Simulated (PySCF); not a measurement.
# NS (Mononitrogen monosulfide): UB2PLYP/cc-pVTZ

What is the vertical doublet–quartet gap of NS (Mononitrogen monosulfide) at UB2PLYP/cc-pVTZ? 

The calculation is run with PySCF 2.14.0.

7 further runs of the same task are left out: 2 that didn't finish, 5 set aside as unsound or not needed.

## 1. The system as given

The species is NS (2 atoms), meant as a doublet with charge 0. SMILES: `[N]=S`. The coordinates come from a GFN2-xTB relaxation.

Bond lengths: N1–S2 1.463 Å.

## 2. A single-point energy at UB2PLYP/cc-pVTZ

Contents of input.py:

```python
from pyscf import gto, dft, mp

mol = gto.Mole()
mol.atom = '''
N      0.000000     0.000000     0.000000
S      0.000000     0.000000     1.463180
'''
mol.spin = 1
mol.charge = 0
mol.basis = 'cc-pvtz'
mol.verbose = 3
mol.max_memory = 1860
mol.build()

mf = dft.UKS(mol, xc='0.53*HF + 0.47*B88, 0.73*LYP')
mf.conv_tol = 1e-10
mf.grids.level = 5
mf.kernel()
if not mf.converged:
    mf = mf.newton().run(mf.mo_coeff, mf.mo_occ)

pt = mp.MP2(mf, frozen=6).run()
etot = mf.e_tot + 0.27 * pt.e_corr
print('PT2 part  %.8f' % (0.27 * pt.e_corr))
print('E = %.10f Eh' % etot)
```

Command:

```bash
OMP_NUM_THREADS=1 python input.py
```

The log of the run:

```text
WARN: HOMO -0.132705718948928 >= LUMO -0.132705718948926

converged SCF energy = -452.620471899117  <S^2> = 0.77196658  2S+1 = 2.0218472
E(UMP2) = -453.05781845516  E_corr = -0.437346556043505
E(SCS-UMP2) = -453.046279557845  E_corr = -0.425807658728184
PT2 part  -0.11808357
E = -452.7385554692 Eh
```

It took 8.4 s on 1 thread of Arm Neoverse V2, shared host; peak memory 0.31 GiB.

## 3. The quartet at the same level

Contents of input.py:

```python
from pyscf import gto, dft, mp

mol = gto.Mole()
mol.atom = '''
N      0.000000     0.000000     0.000000
S      0.000000     0.000000     2.765009
'''
mol.spin = 3
mol.max_memory = 1860
mol.charge = 0
mol.verbose = 4
mol.basis = 'cc-pvtz'
mol.unit = 'bohr'
mol.build()

ks = dft.UKS(mol, xc='0.53*HF + 0.47*B88, 0.73*LYP')
ks.conv_tol = 1e-10
ks.grids.level = 5
ks.kernel()
if not ks.converged:
    ks = ks.newton().run(ks.mo_coeff, ks.mo_occ)

pt = mp.MP2(ks, frozen=6).run()
e_tot = ks.e_tot + 0.27 * pt.e_corr
print('PT2 part  %.8f' % (0.27 * pt.e_corr))
print('E = %.10f Eh' % e_tot)
```

Command:

```bash
OMP_NUM_THREADS=1 python input.py
```

The log of the run:

```text
PySCF version 2.14.0

[INPUT] num. atoms = 2
[INPUT] num. electrons = 23
[INPUT] charge = 0
[INPUT] spin (= nelec alpha-beta = 2S) = 3
[INPUT] symmetry False subgroup None
[INPUT] Mole.unit = bohr
[INPUT] Symbol           X                Y                Z      unit          X                Y                Z       unit  Magmom
[INPUT]  1 N      0.000000000000   0.000000000000   0.000000000000 AA    0.000000000000   0.000000000000   0.000000000000 Bohr   0.0
[INPUT]  2 S      0.000000000000   0.000000000000   1.463179750789 AA    0.000000000000   0.000000000000   2.765009000000 Bohr   0.0

nuclear repulsion = 40.5061972673507
number of shells = 18
number of NR pGTOs = 101
number of NR cGTOs = 64
basis = cc-pvtz
ecp = {}

******** <class 'pyscf.dft.uks.UKS'> ********
method = UKS
initial guess = minao
damping factor = 0
level_shift factor = 0
DIIS = <class 'pyscf.scf.diis.CDIIS'>
diis_start_cycle = 1
diis_space = 8
diis_damp = 0
SCF conv_tol = 1e-10
SCF conv_tol_grad = None
SCF max_cycles = 50
direct_scf = True
direct_scf_tol = 1e-13
number electrons alpha = 13  beta = 10
XC library pyscf.dft.libxc version 7.0.0
    S. Lehtola, C. Steigemann, M. J.T. Oliveira, and M. A.L. Marques.,  SoftwareX 7, 1–5 (2018)
XC functionals = 0.53*HF + 0.47*B88, 0.73*LYP
    A. D. Becke.,  Phys. Rev. A 38, 3098 (1988)
    C. Lee, W. Yang, and R. G. Parr.,  Phys. Rev. B 37, 785 (1988)
    B. Miehlich, A. Savin, H. Stoll, and H. Preuss.,  Chem. Phys. Lett. 157, 200 (1989)
radial grids:
    Treutler-Ahlrichs [JCP 102, 346 (1995); DOI:10.1063/1.469408] (M4) radial grids

becke partition: Becke, JCP 88, 2547 (1988); DOI:10.1063/1.454033
pruning grids: <function nwchem_prune>
grids dens level: 5
symmetrized grids: False
atomic radii adjust function: <function treutler_atomic_radii_adjust>
small_rho_cutoff = 0
Set gradient conv threshold to 1e-05
tot grids = 85168
init E= -452.770037194976
[... the frontier-level lines of each cycle are left out ...]


cycle= 1 E= -452.466671227306  delta_E= 0.303  |g|= 0.16  |ddm|= 1.18
cycle= 2 E= -452.489381928485  delta_E= -0.0227  |g|= 0.076  |ddm|= 0.243
cycle= 3 E= -452.493163709781  delta_E= -0.00378  |g|= 0.0267  |ddm|= 0.0661
cycle= 4 E= -452.494412209511  delta_E= -0.00125  |g|= 0.00958  |ddm|= 0.0447
cycle= 5 E= -452.494566674735  delta_E= -0.000154  |g|= 0.00416  |ddm|= 0.0146
cycle= 6 E= -452.494607358853  delta_E= -4.07e-05  |g|= 0.00345  |ddm|= 0.00903
cycle= 7 E= -452.494618222808  delta_E= -1.09e-05  |g|= 0.00113  |ddm|= 0.00411
cycle= 8 E= -452.494620366079  delta_E= -2.14e-06  |g|= 0.00031  |ddm|= 0.00219
cycle= 9 E= -452.494620590132  delta_E= -2.24e-07  |g|= 9.03e-05  |ddm|= 0.000706
cycle= 10 E= -452.494620612196  delta_E= -2.21e-08  |g|= 3.33e-05  |ddm|= 0.000252
cycle= 11 E= -452.49462061351  delta_E= -1.31e-09  |g|= 5.81e-06  |ddm|= 5.51e-05
cycle= 12 E= -452.494620613562  delta_E= -5.17e-11  |g|= 7.81e-07  |ddm|= 1.13e-05
Extra cycle  E= -452.494620613563  delta_E= -1.08e-12  |g|= 3.58e-07  |ddm|= 7.95e-07
converged SCF energy = -452.494620613563  <S^2> = 3.7779557  2S+1 = 4.0139535

******** <class 'pyscf.mp.ump2.UMP2'> ********
nocc = (np.int64(7), np.int64(4)), nmo = (58, 58)
frozen orbitals 6
E(UMP2) = -452.87037062109  E_corr = -0.375750007527381
E(SCS-UMP2) = -452.852752959272  E_corr = -0.358132345708976
E_corr(same-spin) = -0.107039611527556
E_corr(oppo-spin) = -0.268710395999825
PT2 part  -0.10145250
E = -452.5960731156 Eh
```

It took 7.2 s on 1 thread of Arm Neoverse V2, shared host; peak memory 0.31 GiB.

## 4. Summary of results

Level: UB2PLYP/cc-pVTZ, 6 core orbitals frozen.

| quantity | value |
| --- | --- |
| doublet: total energy | -452.73856 Eh |
| doublet: dipole moment (SCF part) | 1.83 D |
| doublet: HOMO energy (SCF part's orbitals) (highest over α and β) | -7.53 eV |
| doublet: LUMO energy (SCF part's orbitals) (lowest over α and β) | -1.90 eV |
| doublet: ⟨S²⟩ | 0.772 |
| quartet: total energy | -452.59607 Eh |
| quartet: dipole moment (SCF part) | 0.08 D |
| quartet: HOMO energy (SCF part's orbitals) (highest over α and β) | -7.83 eV |
| quartet: LUMO energy (SCF part's orbitals) (lowest over α and β) | -4.88 eV |
| quartet: ⟨S²⟩ | 3.778 |
| vertical energy of the quartet above the doublet | 3.877 eV |

What this shows: At this shape the quartet lies 3.88 eV (374 kJ/mol) above the doublet.
